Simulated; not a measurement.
**AlC (quartet): inputs that go wrong at distance Al1–C2 = 2.688 Å**

3 inputs are run for AlC (quartet) as typed; the log has to tell whether the result can be used and what must change.

Method: the settings change from run to run; program: unnamed code, Gaussian basis.

10 further runs of the same task are left out: 1 for a mislabelled method, 7 that didn't finish, 2 set aside as unsound or not needed.

### 1 The system

The geometry derives from a PBE0/def2-TZVP stationary point (not a proven minimum). One bond is set to the value named and the two fragments are kept rigid.

2 atoms, charge 0, spin multiplicity 4.

Atoms are counted from 1 here; the program's logs count them from 0.

No contacts short enough for the rule that draws bonds.

### 2 Attempt 1

in.yaml reads:

```yaml
crystal:
  periodic: [false, false, false]
  atoms:
    - {symbol: Al, position_ang: [0.000000, 0.000000, 0.000000]}
    - {symbol: C, position_ang: [0.000000, 0.000000, 2.688000]}
basis:
  gaussian: {orbitals: cc-pVDZ}
magnetization: {spin_polarized: false, initial_magnetization: 3}
correlation: {method: sc_nevpt2, electrons: outside_noble_gas, active_space: {window: {electrons: 5, orbitals: 5}, places: [1, 2]}}
```

Started as:

```bash
$ dft run in.yaml --threads 1 --pin off --events-out ev --progress --plain --max-ram 2393MiB
```

What it wrote:

```text
Error: invalid value for `correlation.active_space`: name one of window, places and ras
```

Wall time 0.03 s (1 thread of Arm Neoverse V1, shared host).

What is wrong: The run was refused. The active space is defined twice. To mend it, keep one definition.

### 3 Attempt 2

in.yaml reads:

```yaml
crystal:
  periodic: [false, false, false]
  atoms:
    - {symbol: Al, position_ang: [0.000000, 0.000000, 0.000000]}
    - {symbol: C, position_ang: [0.000000, 0.000000, 2.688000]}
basis:
  gaussian: {orbitals: STO-3G}
magnetization: {spin_polarized: false, initial_magnetization: 3}
hamiltonian: {xc: {name: B3LYP}}
correlation: {method: CCSDT(Q), electrons: valence}
accuracy: high
scf: {omitted_lower_state_checks: [cluster_reference]}
```

Same command.

What it wrote:

```text
Error: YAML parse error: error: line 10 column 23: unknown variant `CCSDT(Q)`, expected one of mp2, rpa, ccsd, ccsd_t, bccd, bccd_t, ccsdt, ccsdt_q, ccsdt_q_b, ccsdtq, fci, sc_nevpt2, fic_nevpt4_sd, fic_mrcisd_q, fic_mrcisd_q_relaxed
  --> <input>:10:23
   |
 8 | magnetization: {spin_polarized: false, initial_magnetization: 3}
 9 | hamiltonian: {xc: {name: B3LYP}}
10 | correlation: {method: CCSDT(Q), electrons: valence}
   |                       ^ unknown variant `CCSDT(Q)`, expected one of mp2, rpa, ccsd, ccsd_t, bccd, bccd_t, ccsdt, ccsdt_q, ccsdt_q_b, ccsdtq, fci, sc_nevpt2, fic_nevpt4_sd, fic_mrcisd_q, fic_mrcisd_q_relaxed
11 | accuracy: high
12 | scf: {omitted_lower_state_checks: [cluster_reference]}
   |
```

Run time: 0.03 s. Hardware: 1 thread of Arm Neoverse V1, shared host.

What is wrong: The run was refused. The method's name isn't one that the program knows. Fix: name one from the list in the message.

### 4 Attempt 3

in.yaml reads:

```yaml
crystal:
  periodic: [false, false, false]
  atoms:
    - {symbol: Al, position_ang: [0.000000, 0.000000, 0.000000]}
    - {symbol: C, position_ang: [0.000000, 0.000000, 2.688000]}
basis:
  gaussian: {orbitals: "6-31++G**", point_charges: [{charge: 1.00, position_ang: [3.649, -0.478, 0.006]}]}
magnetization: {spin_polarized: false, initial_magnetization: 3}
correlation: {active_space: {ras: {orbitals: [2, 3, 31], electrons: 8, max_holes: 2, max_particles: 2}, fixed_orbitals: true}}
output: {forces: true}
```

Launched as before.

What it wrote:

```text
Functional definition: HF
  name "HF"
  cite "Fock, Z. Phys. 61, 126 (1930) doi:10.1007/BF01340294"
  parent pbe
  exchange = exact_x
  correlation = 0
348 factors; integrals over basis functions are off by at most 4.5e-4 eV
mean field evaluation 1: about -7606.6790 eV, gradient 7.5e0 eV
mean field evaluation 2: about -7606.6926 eV, gradient 7.6e0 eV
mean field evaluation 4: about -7607.4804 eV, gradient 4.8e0 eV
mean field evaluation 8: about -7607.6845 eV, gradient 7.5e-1 eV
mean field evaluation 16: about -7607.7330 eV, gradient 2.4e-3 eV
mean field evaluation 32: about -7607.6599 eV, gradient 8.5e-1 eV
mean field evaluation 64: about -7607.6938 eV, gradient 6.0e-1 eV
mean field evaluation 96: about -7607.7030 eV, gradient 5.8e-1 eV
mean field evaluation 128: about -7607.2608 eV, gradient 3.1e-1 eV
mean field evaluation 160: about -7607.5892 eV, gradient 7.4e-2 eV
mean field -7607.73301909 eV, -279.5790317451 hartree, gradient 2.9e-6 eV, S^2 3.750000; 9 other end points of the search recorded, 0 dependent functions left out
reference -7607.73301909 eV, -279.5790317451 hartree; 11, 8 occupied and 31, 34 virtual orbitals, 348 factors
Error: 8 electrons in 36 orbitals form no window around the highest filled level of the reference
```

Wall time 0.84 s (1 thread of Arm Neoverse V1, shared host).

**Diagnosis.** The run stopped with an error. The electron count of the restricted space is wrong. To mend it, count the correlated electrons again.

### 5 How the runs ended

| attempt | level | ended | cause | time |
| --- | --- | --- | --- | --- |
| 1 | NEVPT2(5,5)/cc-pVDZ | refused | the active space is defined twice | 0.03 s |
| 2 | 'CCSDT(Q)'/STO-3G | refused | the method's name isn't one that the program knows | 0.03 s |
| 3 | CISD/6-31++G** | stopped by an error | the electron count of the restricted space is wrong | 0.84 s |

2 refused, 1 stopped by an error.
